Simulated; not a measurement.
Ga$_{3}$Co in space group P4_2/mnm (No. 136; Ga on 4c, Ga on 8j, Co on 4g), PBE in a plane-wave PAW code, all energies at zero smearing, with the estimated change up to a 700 eV cutoff added, with one set of potentials and settings (totals compare only within such a set). Cell of 16 atoms (12 Ga, 4 Co): -65905.076 eV.

```csv
element,reference phase,E (eV/atom)
Ga,"Cmce, 4 atoms in the cell",-3783.0259
Co,"P6_3/mmc, 2 atoms in the cell, spin-polarised",-5126.1613
```

Formation energy per atom, worked out: (-65905.076 − 12×(-3783.0259) − 4×(-5126.1613))/16 = -0.258 eV/atom (-25 kJ per mol of atoms), at 0 K, without zero-point energy or fitted corrections.

Measured, for comparison: ΔH_f (eV/atom) -0.30 [room temperature; 298 K; as given in Amanda Wang, Ryan Kingsbury, Matthew McDermott et al., Scientific Reports (2021), doi:10.1038/s41598-021-94550-5] against -0.26. The calculation is for a static lattice.

The workflow started from a Materials Project entry (that database holds measured and hypothetical structures alike); the Crystallography Open Database files this formula in space group No. 136, but the cells were not matched. Whether it is the stable phase at ambient conditions was not checked. The PBE relaxation kept the symmetry of its start; whether a distortion lowers the energy is not shown. The run is not spin-polarised. The references are the lowest solids computed at this level, not always the standard phases.

Potentials: the earlier of the program's two PAW sets.
